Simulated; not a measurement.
# CH₄SSi: single points with varied inputs, part 2 of 2

Gaussian basis; the settings change from run to run.

### Step 7. B97M-V/aug-cc-pVTZ

Options: atoms shaken by 0.15 Å.

Contents of in.yaml:

```yaml
crystal:
  periodic: [false, false, false]
  atoms:
    - {symbol: Si, position_ang: [-0.645799, 0.404288, -0.262949]}
    - {symbol: C, position_ang: [0.830391, -0.837782, 0.313242]}
    - {symbol: S, position_ang: [1.639489, -1.656866, 0.796931]}
    - {symbol: H, position_ang: [-1.556220, -1.050950, -0.255681]}
    - {symbol: H, position_ang: [-0.572158, 0.917669, -1.612058]}
    - {symbol: H, position_ang: [-1.217110, 1.372449, 0.677239]}
    - {symbol: H, position_ang: [1.860092, 0.390223, 0.164708]}
basis:
  gaussian: {orbitals: aug-cc-pVTZ}
hamiltonian: {xc: {name: B97M-V}}
output: {forces: true}
```

Command:

```console
dft run in.yaml --threads 2 --pin off --events-out ev --progress --plain --max-ram 4352MiB
```

Log:

```text
Functional definition: B97M-V
  name "B97M-V"
  cite "Mardirossian & Head-Gordon, J. Chem. Phys. 142, 074111 (2015) doi:10.1063/1.4907719"
  cite "Becke, J. Chem. Phys. 107, 8554 (1997) doi:10.1063/1.475007"
  cite "Vydrov & Van Voorhis, J. Chem. Phys. 133, 244103 (2010) doi:10.1063/1.3521275"
  # Of w^i u^j: cxij and so on, Table III.
  parameter cx00 = 1.000
  parameter cx01 = 1.308
  parameter cx02 = 1.901
  parameter cx10 = 0.416
  parameter cx11 = 3.070
  parameter css00 = 1.000
  parameter css02 = -1.855
  parameter css10 = -5.668
  parameter css32 = -20.497
  parameter css42 = -20.364
  parameter cos00 = 1.000
  parameter cos01 = 1.573
  parameter cos03 = -6.298
  parameter cos10 = 2.535
  parameter cos32 = -6.427
  parameter b = 6.0
  parameter c = 0.01
  gx(w, u) = cx00 + cx01*u + cx02*u^2 + (cx10 + cx11*u)*w
  gss(w, u) = css00 + css02*u^2 + css10*w + (css32*w^3 + css42*w^4)*u^2
  gos(w, u) = cos00 + cos01*u + cos03*u^3 + cos10*w + cos32*w^3*u^2
  exchange = spin_sum(e_x_unif_s*gx(b97_w, b97_u_x))
  correlation = spin_sum(e_c_pw_mod_same_spin*gss(b97_w, b97_u_same))
      + integral(e_c_pw_mod_opposite_spin*gos(b97_w_opposite, b97_u_opposite)) + vv10(b, c)
1124 factors; their error is unknown
mean field evaluation 1: about -19792.5251 eV, gradient 6.3e1 eV
mean field evaluation 2: about -19764.4969 eV, gradient 1.1e2 eV
mean field evaluation 4: about -19801.7703 eV, gradient 7.9e0 eV
mean field evaluation 8: about -19802.0470 eV, gradient 2.2e-1 eV
mean field evaluation 16: about -19802.0184 eV, gradient 3.6e-4 eV
mean field -19802.01836712 eV, -727.7107527015 hartree, gradient 4.9e-5 eV, S^2 0.000000; 1 other end points of the search recorded, 0 dependent functions left out
the calculation of the forces begins
reference -19802.01847343 eV, -727.7107566085 hartree; 20, 20 occupied and 218, 218 virtual orbitals, 1124 factors
Total energy: -19802.01847343 eV, -727.7107566085 hartree
Atom 0 at    -0.645799     0.404288    -0.262949 Å, force     0.010936    -5.235105     0.827418 eV/Å
Atom 1 at     0.830391    -0.837782     0.313242 Å, force   -22.659333    29.828620   -14.883602 eV/Å
Atom 2 at     1.639489    -1.656866     0.796931 Å, force    23.297166   -27.961350    15.153993 eV/Å
Atom 3 at    -1.556220    -1.050950    -0.255681 Å, force     0.018921     2.157825    -0.305229 eV/Å
Atom 4 at    -0.572158     0.917669    -1.612058 Å, force     0.415957     0.144987    -0.393482 eV/Å
Atom 5 at    -1.217110     1.372449     0.677239 Å, force     0.434147     0.030820     0.349306 eV/Å
Atom 6 at     1.860092     0.390223     0.164708 Å, force    -1.517794     1.034203    -0.748403 eV/Å
Dipole moment:    -0.085392     0.037169     0.044974 e Å
```

Run time: 17 s. Hardware: 2 threads of Arm Neoverse V1, shared host.

Largest force 40.308 eV/Å, dipole 0.50 D.

### Step 8. wB97M-V/cc-pVTZ-DK

Options: atoms shaken by 0.03 Å, finite nuclei.

Contents of in.yaml:

```yaml
crystal:
  periodic: [false, false, false]
  atoms:
    - {symbol: Si, position_ang: [-0.687832, 0.281180, -0.252779]}
    - {symbol: C, position_ang: [1.015388, -0.324151, 0.391459]}
    - {symbol: S, position_ang: [1.369253, -1.786168, 0.853154]}
    - {symbol: H, position_ang: [-1.648806, -0.837989, -0.309542]}
    - {symbol: H, position_ang: [-0.520436, 0.816868, -1.635014]}
    - {symbol: H, position_ang: [-1.205157, 1.356885, 0.617997]}
    - {symbol: H, position_ang: [1.732344, 0.428358, 0.389891]}
basis:
  gaussian: {orbitals: cc-pVTZ-DK, nuclear_model: gaussian}
hamiltonian: {xc: {name: wB97M-V}}
```

Launched as before.

Log:

```text
Functional definition: wB97M-V
  name "wB97M-V"
  cite "Mardirossian & Head-Gordon, J. Chem. Phys. 144, 214110 (2016) doi:10.1063/1.4952647"
  cite "Becke, J. Chem. Phys. 107, 8554 (1997) doi:10.1063/1.475007"
  cite "Vydrov & Van Voorhis, J. Chem. Phys. 133, 244103 (2010) doi:10.1063/1.3521275"
  # Of w^i u^j: cxij and so on, Table III.
  parameter omega = 0.3/bohr
  parameter cx = 0.15
  parameter cx01 = 1.007
  parameter cx10 = 0.259
  parameter css00 = 0.443
  parameter css04 = -1.437
  parameter css10 = -4.535
  parameter css20 = -3.390
  parameter css43 = 4.278
  parameter cos00 = 1.000
  parameter cos10 = 1.358
  parameter cos20 = 2.924
  parameter cos21 = -8.812
  parameter cos60 = -1.390
  parameter cos61 = 9.142
  parameter b = 6.0
  parameter c = 0.01
  gx(w, u) = 1 - cx + cx01*u + cx10*w
  gss(w, u) = css00 + css04*u^4 + css10*w + css20*w^2 + css43*w^4*u^3
  gos(w, u) = cos00 + cos10*w + (cos20 + cos21*u)*w^2 + (cos60 + cos61*u)*w^6
  exchange = spin_sum(e_x_unif_sr(omega)*gx(b97_w, b97_u_x)) + cx*exact_x_sr(omega) + exact_x_lr(omega)
  correlation = spin_sum(e_c_pw_mod_same_spin*gss(b97_w, b97_u_same))
      + integral(e_c_pw_mod_opposite_spin*gos(b97_w_opposite, b97_u_opposite)) + vv10(b, c)
967 factors; their error is unknown
220 factors; integrals over basis functions are off by at most 1.3e-5 eV
mean field evaluation 1: about -19858.3628 eV, gradient 2.0e1 eV
mean field evaluation 2: about -19858.6483 eV, gradient 1.7e1 eV
mean field evaluation 4: about -19859.3461 eV, gradient 9.3e-1 eV
mean field evaluation 8: about -19859.3614 eV, gradient 1.8e-1 eV
mean field evaluation 16: about -19859.3615 eV, gradient 6.0e-5 eV
mean field -19859.36147485 eV, -729.8180730421 hartree, gradient 6.0e-5 eV, S^2 0.000000; 0 other end points of the search recorded, 0 dependent functions left out
reference -19859.36151920 eV, -729.8180746720 hartree; 20, 20 occupied and 134, 134 virtual orbitals, 967 factors
Total energy: -19859.36151920 eV, -729.8180746720 hartree
Relativity: scalar
```

It took 7 s on 2 threads of Arm Neoverse V1, shared host.

### Step 9. r2SCANh/STO-3G

Set apart from the defaults: unrestricted orbitals, atoms shaken by 0.08 Å, density fitting with def2-universal-jkfit, D4 dispersion.

Contents of in.yaml:

```yaml
crystal:
  periodic: [false, false, false]
  atoms:
    - {symbol: Si, position_ang: [-0.738190, 0.238371, -0.470572]}
    - {symbol: C, position_ang: [1.038361, -0.430165, 0.059102]}
    - {symbol: S, position_ang: [1.262285, -1.888377, 0.815586]}
    - {symbol: H, position_ang: [-1.597350, -0.896719, -0.346295]}
    - {symbol: H, position_ang: [-0.564118, 0.920788, -1.815732]}
    - {symbol: H, position_ang: [-1.125028, 1.170986, 0.645978]}
    - {symbol: H, position_ang: [1.789818, 0.335090, 0.298073]}
basis:
  gaussian: {orbitals: STO-3G, fitting: {mean_field: def2-universal-jkfit}}
magnetization: {spin_polarized: true, initial_magnetization: 0}
hamiltonian: {xc: {name: r2SCANh}, dispersion: d4}
output: {forces: true}
```

Same command.

Log:

```text
Functional definition: r2SCANh
  name "r2SCANh"
  cite "Bursch, Neugebauer, Ehlert & Grimme, J. Chem. Phys. 156, 134105 (2022) doi:10.1063/5.0086040"
  cite "Furness, Kaplan, Ning, Perdew & Sun, J. Phys. Chem. Lett. 11, 8208 (2020) doi:10.1021/acs.jpclett.0c02405"
  cite "Furness, Kaplan, Ning, Perdew & Sun, J. Phys. Chem. Lett. 11, 9248 (2020) doi:10.1021/acs.jpclett.0c03077"
  parent r2scan
  parameter a = 0.1
  parameter k0 = 0.174
  parameter k1 = 0.065
  parameter a1 = 4.9479
  exchange = (1 - a)*r2scan_x(k0 = k0, k1 = k1, a1 = a1) + a*exact_x
  correlation = r2scan_c
403 factors; integrals over basis functions are off by at most 8.7e-3 eV
mean field evaluation 1: about -19586.9918 eV, gradient 1.0e1 eV
mean field evaluation 2: about -19586.7078 eV, gradient 1.2e1 eV
mean field evaluation 4: about -19587.7176 eV, gradient 1.9e-1 eV
mean field evaluation 8: about -19587.7213 eV, gradient 4.5e-3 eV
mean field evaluation 16: about -19587.6753 eV, gradient 4.5e-1 eV
mean field -19587.72131463 eV, -719.8354812784 hartree, gradient 1.5e-5 eV, S^2 0.000000; 2 other end points of the search recorded, 0 dependent functions left out
the calculation of the forces begins
reference -19587.72131995 eV, -719.8354814739 hartree; 20, 20 occupied and 7, 7 virtual orbitals, 403 factors
Total energy: -19587.75558163 eV, -719.8367405673 hartree
Atom 0 at    -0.738190     0.238371    -0.470572 Å, force     2.484799     0.939069     0.465453 eV/Å
Atom 1 at     1.038361    -0.430165     0.059102 Å, force    -1.783727    -1.160816     1.836554 eV/Å
Atom 2 at     1.262285    -1.888377     0.815586 Å, force    -0.144259     1.258290    -1.210627 eV/Å
Atom 3 at    -1.597350    -0.896719    -0.346295 Å, force    -0.445152    -0.171335    -0.561380 eV/Å
Atom 4 at    -0.564118     0.920788    -1.815732 Å, force    -0.738953    -0.741174     1.434522 eV/Å
Atom 5 at    -1.125028     1.170986     0.645978 Å, force     0.305426    -0.568373    -1.300302 eV/Å
Atom 6 at     1.789818     0.335090     0.298073 Å, force     0.321866     0.444339    -0.664220 eV/Å
Dipole moment:    -0.147122     0.222915    -0.120000 e Å
```

It took 2 s on 2 threads of Arm Neoverse V1, shared host.

Largest force 2.811 eV/Å, dipole 1.41 D, ⟨S²⟩ 0.000.

### Step 10. SPW92/cc-pVDZ

Set apart from the defaults: multiplicity 3.

Contents of in.yaml:

```yaml
crystal:
  periodic: [false, false, false]
  atoms:
    - {symbol: Si, position_ang: [-0.689943, 0.278217, -0.272410]}
    - {symbol: C, position_ang: [0.988465, -0.307151, 0.341563]}
    - {symbol: S, position_ang: [1.304588, -1.824077, 0.781352]}
    - {symbol: H, position_ang: [-1.638658, -0.857623, -0.281600]}
    - {symbol: H, position_ang: [-0.525356, 0.844506, -1.638768]}
    - {symbol: H, position_ang: [-1.171229, 1.364973, 0.623102]}
    - {symbol: H, position_ang: [1.793334, 0.433055, 0.401062]}
basis:
  gaussian: {orbitals: cc-pVDZ}
magnetization: {spin_polarized: true, initial_magnetization: 2}
hamiltonian: {xc: {name: SPW92}}
output: {forces: true}
```

Launched as before.

Log:

```text
Functional definition: SPW92
  name "SPW92"
  cite "Dirac, Proc. Camb. Phil. Soc. 26, 376 (1930) doi:10.1017/S0305004100016108"
  cite "Slater, Phys. Rev. 81, 385 (1951) doi:10.1103/PhysRev.81.385"
  cite "Perdew & Wang, Phys. Rev. B 45, 13244 (1992) doi:10.1103/PhysRevB.45.13244"
  exchange = slater_x
  correlation = pw_c
901 factors; their error is unknown
mean field evaluation 1: about -19724.3435 eV, gradient 4.0e1 eV
mean field evaluation 2: about -19691.0966 eV, gradient 7.5e1 eV
mean field evaluation 4: about -19732.3645 eV, gradient 5.5e0 eV
mean field evaluation 8: about -19732.5706 eV, gradient 1.4e-1 eV
mean field evaluation 16: about -19732.5457 eV, gradient 4.6e-5 eV
mean field -19732.54565513 eV, -725.1576776264 hartree, gradient 4.6e-5 eV, S^2 2.001854; 0 other end points of the search recorded, 0 dependent functions left out
the calculation of the forces begins
reference -19732.54568790 eV, -725.1576788305 hartree; 21, 19 occupied and 49, 51 virtual orbitals, 901 factors
Total energy: -19732.54568790 eV, -725.1576788305 hartree
Atom 0 at    -0.689943     0.278217    -0.272410 Å, force     0.856749    -0.061455     0.258965 eV/Å
Atom 1 at     0.988465    -0.307151     0.341563 Å, force    -0.937862     1.568061    -0.629203 eV/Å
Atom 2 at     1.304588    -1.824077     0.781352 Å, force     0.361622    -2.110296     0.589471 eV/Å
Atom 3 at    -1.638658    -0.857623    -0.281600 Å, force    -0.302825    -0.375609    -0.000524 eV/Å
Atom 4 at    -0.525356     0.844506    -1.638768 Å, force    -0.045516     0.158877    -0.450254 eV/Å
Atom 5 at    -1.171229     1.364973     0.623102 Å, force    -0.247109     0.322295     0.256365 eV/Å
Atom 6 at     1.793334     0.433055     0.401062 Å, force     0.314941     0.498126    -0.024819 eV/Å
Dipole moment:     0.019609     0.122667    -0.022658 e Å
```

Wall time 0.85 s (2 threads of Arm Neoverse V1, shared host).

Largest force 2.221 eV/Å, dipole 0.61 D, ⟨S²⟩ 2.002.

### Step 11. All runs side by side

```csv
level,charge,multiplicity,geometry,functions,energy (eV),time
PBE0-DH/STO-3G,0,1,shaken,27,-19577.124,0.6 s
B2PLYP/STO-3G,0,1,relaxed,27,-19579.492,0.3 s
PBE0-DH/def2-mTZVP,0,1,shaken,75,-19803.595,2.3 s
SVWN5/aug-pcseg-2,-1,2,shaken,238,-19737.072,23 s
SVWN5/aug-cc-pVTZ,0,1,relaxed,238,-19735.963,2.2 s
B97M-V/aug-cc-pVTZ,0,1,shaken,238,-19802.018,17 s
wB97M-V/cc-pVTZ-DK,0,1,shaken,154,-19859.362,7 s
r2SCANh/STO-3G,0,1,shaken,27,-19587.756,2 s
SPW92/cc-pVDZ,0,3,relaxed,70,-19732.546,0.85 s
```

### Step 12. Outcome

This closing draws on all 2 parts.

```
                                         quantity                    value
                                             runs                        9
                                         quickest     B2PLYP/STO-3G, 0.3 s
                                          slowest  SVWN5/aug-pcseg-2, 23 s
spread of total energies, same state and geometry                 156.5 eV
```

In words: Run time spans a factor of 75, from B2PLYP/STO-3G to SVWN5/aug-pcseg-2. The jobs differ in tasks and options as well as level. The totals spread over 156 eV; they can't be compared across methods or bases. At the PBE0-D4/def2-TZVP geometry and in the same state, runs without warnings or point charges leave forces up to 0.44 eV/Å (SVWN5/aug-cc-pVTZ), against 40.3 eV/Å where the atoms were moved.
